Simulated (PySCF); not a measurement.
# [NH4]+ (ammonium): CCSD(T)/STO-3G

What is the energy change on altering one bond length of [NH4]+ (ammonium) at CCSD(T)/STO-3G? 

The calculation is run with PySCF 2.14.0.

16 further runs of the same task are left out: 4 that didn't finish, 12 set aside as unsound or not needed.

**Experimental background.**

The rotational data for the gas-phase ion belong to the deuterated isotopologue $\mathrm{NH_3D^+}$, a prolate symmetric top. Its ground-state constant is $B_0 = 131412.1315 \pm 0.013$ MHz ($1\sigma$), from millimetre-wave action spectroscopy of ions in a 4 K trap, fitted together with earlier ro-vibrational data [2]. The $J_K = 1_0$–$0_0$ frequency, equal to $2B_0 - 4D_J$, is $262817 \pm 6$ MHz ($3\sigma$), derived from infrared laser spectra, in a discharge, of the isotopologue's $\nu_4$ band, which is an N–H stretch and not the bend that carries this label in $\mathrm{NH_4^+}$ [1]. Zero-point motion places $B_0$ slightly below the equilibrium constant.

The vibrational values come from infrared spectra of ions in ices. The $\nu_4$ bend lies near 1450 cm$^{-1}$ in unphotolysed HNCO/NH$_3$ ice warmed to 120 K [4], near 1475 cm$^{-1}$ in photolysed H$_2$O/CO$_2$/NH$_3$/O$_2$ ices at 160 K [4], and near 1490 cm$^{-1}$ in ion-irradiated H$_2$O:NH$_3$:CO ice at 13 K [3]. Differences in matrix, counterion and temperature may explain the spread. A broad feature at 3000 cm$^{-1}$ in the HNCO/NH$_3$ ice is assigned to $\nu_1$, following earlier literature, and blends with overtones and combinations [4]. That stretch is infrared-inactive in the free tetrahedral ion, so the feature is a doubtful measure of its frequency.

Sources

[1] "Improved determination of the 1(0)-0(0) rotational frequency of NH3D+ from the high resolution spectrum of the v4 infrared band" (2013, arXiv:1306.3792)
[2] "Laboratory rotational ground state transitions of NH$_3$D$^+$ and CF$^+$" (2016, arXiv:1607.02369)
[3] "Radiolysis of ammonia-containing ices by energetic, heavy and highly charged ions inside dense astrophysical environments" (2009, arXiv:0910.3595)
[4] "Origin of the 6.85 micron band near young stellar objects: The ammonium ion (NH4+) revisited" (2002, arXiv:astro-ph/0212230)

This is context; the session makes no direct comparison.

## 1. The system as given

[NH4]+ has 5 atoms, charge +1, and is taken as a singlet. SMILES: `[NH4+]`. The coordinates come from a GFN2-xTB relaxation.

Bond lengths: N1–H2 1.030 Å, N1–H3 1.029 Å, N1–H4 1.030 Å, N1–H5 1.030 Å. Angles: H2–N1–H3 109.5°, H2–N1–H4 109.4°, H2–N1–H5 109.5°, H3–N1–H4 109.5°, H3–N1–H5 109.4°, H4–N1–H5 109.5°.

## 2. A single-point energy at CCSD(T)/STO-3G

The input, calc.py:

```python
from pyscf import gto, cc

system = gto.M(
    atom='''
N      0.000151     0.000094    -0.000019
H      0.861469    -0.851737     1.522458
H     -1.847963     0.411091     0.447015
H      0.045505    -1.204417    -1.527314
H      0.940857     1.644969    -0.442139
''',
    charge=1,
    basis='sto-3g',
    verbose=3,
    max_memory=1860,
    unit='bohr',
)

mf = system.RHF()
mf.conv_tol = 1e-10
mf.kernel()
if not mf.converged:
    mf = mf.newton().run(mf.mo_coeff, mf.mo_occ)

mycc = cc.CCSD(mf, frozen=1)
mycc.kernel()
e_t = mycc.ccsd_t()
etot = mycc.e_tot + e_t
print(f'total energy: {etot:.8f} hartree')
```

Launch:

```bash
$ OMP_NUM_THREADS=1 python calc.py
```

Standard output:

```text
converged SCF energy = -55.8680752969871
E(CCSD) = -55.94926253766663  E_corr = -0.08118724067954936
CCSD(T) correction = -0.000198307694333302
total energy: -55.94946085 hartree
```

Wall time 0.75 s (1 thread of Arm Neoverse V2, shared host); peak memory 0.11 GiB.

## 3. The distorted shape

The input, input.py:

```python
from pyscf import gto, scf, cc

system = gto.M(
    atom='''
N       -0.019121       0.509992       0.646586
H        0.436669       0.059222       1.452246
H       -0.997101       0.727482       0.883146
H        0.024080      -0.637350      -0.808220
H        0.478679       1.380422       0.412626
''',
    verbose=4,
    max_memory=1860,
    spin=0,
    charge=1,
    basis='sto-3g',
)

mf = scf.RHF(system)
mf.conv_tol = 1e-10
mf.kernel()
if not mf.converged:
    mf = mf.newton().run(mf.mo_coeff, mf.mo_occ)

mycc = cc.CCSD(mf, frozen=1)
mycc.kernel()
e_t = mycc.ccsd_t()
e_tot = mycc.e_tot + e_t
print('Final energy', e_tot)
```

Launch:

```bash
$ OMP_NUM_THREADS=1 python input.py
```

Standard output:

```text
PySCF version 2.14.0

[INPUT] num. atoms = 5
[INPUT] num. electrons = 10
[INPUT] charge = 1
[INPUT] spin (= nelec alpha-beta = 2S) = 0
[INPUT] symmetry False subgroup None
[INPUT] Mole.unit = angstrom
[INPUT] Symbol           X                Y                Z      unit          X                Y                Z       unit  Magmom
[INPUT]  1 N     -0.019121000000   0.509992000000   0.646586000000 AA   -0.036133453228   0.963745205719   1.221870455978 Bohr   0.0
[INPUT]  2 H      0.436669000000   0.059222000000   1.452246000000 AA    0.825184817088   0.111913360549   2.744347205495 Bohr   0.0
[INPUT]  3 H     -0.997101000000   0.727482000000   0.883146000000 AA   -1.884247808530   1.374741740551   1.668904068005 Bohr   0.0
[INPUT]  4 H      0.024080000000  -0.637350000000  -0.808220000000 AA    0.045504605080  -1.204416945492  -1.527314448396 Bohr   0.0
[INPUT]  5 H      0.478679000000   1.380422000000   0.412626000000 AA    0.904572211581   2.608619516324   0.779750131875 Bohr   0.0

nuclear repulsion = 14.3978243957684
number of shells = 7
number of NR pGTOs = 27
number of NR cGTOs = 9
basis = sto-3g
ecp = {}

******** <class 'pyscf.scf.hf.RHF'> ********
method = RHF
initial guess = minao
damping factor = 0
level_shift factor = 0
DIIS = <class 'pyscf.scf.diis.CDIIS'>
diis_start_cycle = 1
diis_space = 8
diis_damp = 0
SCF conv_tol = 1e-10
SCF conv_tol_grad = None
SCF max_cycles = 50
direct_scf = True
direct_scf_tol = 1e-13
Set gradient conv threshold to 1e-05
Initial guess from minao.
init E= -55.6200238954803
  HOMO = -0.329811473865723  LUMO = 0.00384086078281742  gap/eV = 9.07914
cycle= 1 E= -55.6655356690655  delta_E= -0.0455  |g|= 0.0719  |ddm|= 2.19
  HOMO = -0.751381824269903  LUMO = -0.196441167755022  gap/eV = 15.10070
cycle= 2 E= -55.6669816723945  delta_E= -0.00145  |g|= 0.0244  |ddm|= 0.106
  HOMO = -0.738329281825052  LUMO = -0.191836247540125  gap/eV = 14.87083
cycle= 3 E= -55.6672252774777  delta_E= -0.000244  |g|= 0.00714  |ddm|= 0.0414
  HOMO = -0.739964233366237  LUMO = -0.190122164569215  gap/eV = 14.96196
cycle= 4 E= -55.6672449389128  delta_E= -1.97e-05  |g|= 0.00066  |ddm|= 0.0113
  HOMO = -0.739931836939124  LUMO = -0.189807370898588  gap/eV = 14.96965
cycle= 5 E= -55.6672452055  delta_E= -2.67e-07  |g|= 7.16e-05  |ddm|= 0.00185
  HOMO = -0.739921443120793  LUMO = -0.189799419948918  gap/eV = 14.96958
cycle= 6 E= -55.667245208198  delta_E= -2.7e-09  |g|= 6.09e-06  |ddm|= 0.000197
  HOMO = -0.73992306763597  LUMO = -0.189803351977975  gap/eV = 14.96952
cycle= 7 E= -55.6672452082164  delta_E= -1.84e-11  |g|= 2.25e-07  |ddm|= 1.3e-05
  HOMO = -0.739923021064502  LUMO = -0.189803406255089  gap/eV = 14.96952
Extra cycle  E= -55.6672452082164  delta_E= -1.42e-14  |g|= 6.43e-08  |ddm|= 3.15e-07
converged SCF energy = -55.6672452082164

******** <class 'pyscf.cc.ccsd.CCSD'> ********
CC2 = 0
CCSD nocc = 4, nmo = 8
frozen orbitals 1
max_cycle = 50
direct = 0
conv_tol = 1e-07
conv_tol_normt = 1e-05
diis_space = 6
diis_start_cycle = 0
diis_start_energy_diff = 1e+09
Init t2, MP2 energy = -55.7571718892831  E_corr(MP2) -0.0899266810666449
Init E_corr(CCSD) = -0.0899266810666464
cycle = 1  E_corr(CCSD) = -0.104309642373652  dE = -0.0143829613  norm(t1,t2) = 0.0854432
cycle = 2  E_corr(CCSD) = -0.114539071355657  dE = -0.010229429  norm(t1,t2) = 0.048359
cycle = 3  E_corr(CCSD) = -0.123551237262319  dE = -0.00901216591  norm(t1,t2) = 0.028398
cycle = 4  E_corr(CCSD) = -0.125144436746848  dE = -0.00159319948  norm(t1,t2) = 0.00631891
cycle = 5  E_corr(CCSD) = -0.124828955308978  dE = 0.000315481438  norm(t1,t2) = 0.00116083
cycle = 6  E_corr(CCSD) = -0.124863385591633  dE = -3.44302827e-05  norm(t1,t2) = 0.000309172
cycle = 7  E_corr(CCSD) = -0.124853699449413  dE = 9.68614222e-06  norm(t1,t2) = 7.6707e-05
cycle = 8  E_corr(CCSD) = -0.124852399141991  dE = 1.30030742e-06  norm(t1,t2) = 2.4113e-05
cycle = 9  E_corr(CCSD) = -0.124852819629821  dE = -4.20487831e-07  norm(t1,t2) = 2.40964e-06
cycle = 10  E_corr(CCSD) = -0.124853039280859  dE = -2.19651038e-07  norm(t1,t2) = 7.83032e-07
cycle = 11  E_corr(CCSD) = -0.124853046769944  dE = -7.48908487e-09  norm(t1,t2) = 2.22738e-07
CCSD converged
E(CCSD) = -55.79209825498639  E_corr = -0.1248530467699438
CCSD(T) correction = -0.00217675667427842
Final energy -55.794275011660666
```

Run time: 0.63 s. Hardware: 1 thread of Arm Neoverse V2, shared host; peak memory 0.1 GiB.

## 4. What came out

At CCSD(T)/STO-3G, 1 core orbital frozen:

| quantity | value |
| --- | --- |
| first shape: total energy | -55.94946 Eh |
| first shape: HOMO energy (Hartree–Fock orbitals) | -27.27 eV |
| first shape: LUMO energy (Hartree–Fock orbitals) | 6.22 eV |
| first shape: HOMO–LUMO gap (Hartree–Fock orbitals) | 33.49 eV |
| first shape: correlation energy (1 core orbital frozen) | -81.4 mEh |
| first shape: (T) correction | -0.20 mEh |
| first shape: T1 diagnostic | 0.005 |
| distorted shape: total energy | -55.79428 Eh |
| distorted shape: HOMO energy (Hartree–Fock orbitals) | -20.13 eV |
| distorted shape: LUMO energy (Hartree–Fock orbitals) | -5.16 eV |
| distorted shape: HOMO–LUMO gap (Hartree–Fock orbitals) | 14.97 eV |
| distorted shape: correlation energy (1 core orbital frozen) | -127.0 mEh |
| distorted shape: (T) correction | -2.18 mEh |
| distorted shape: T1 diagnostic | 0.046 |
| energy change with the N1–H4 bond stretched from 1.030 to 1.853 Å | 4.223 eV |

**Reading.** With the N1–H4 bond stretched from 1.030 to 1.853 Å the energy rises by 4.22 eV (407 kJ/mol). The first shape isn't relaxed at this level, so the change isn't measured from a minimum. The minimal basis adds a large error of its own. Mulliken charges (first shape) of the mean-field density run from -0.42 on N1 to +0.36 on H2. The triples (first shape) make up 0.2 % of the correlation energy. The T1 diagnostic (distorted shape) of 0.046 is above the customary mark for such species, so a single reference may not serve. The triples (distorted shape) make up 1.7 % of the correlation energy.
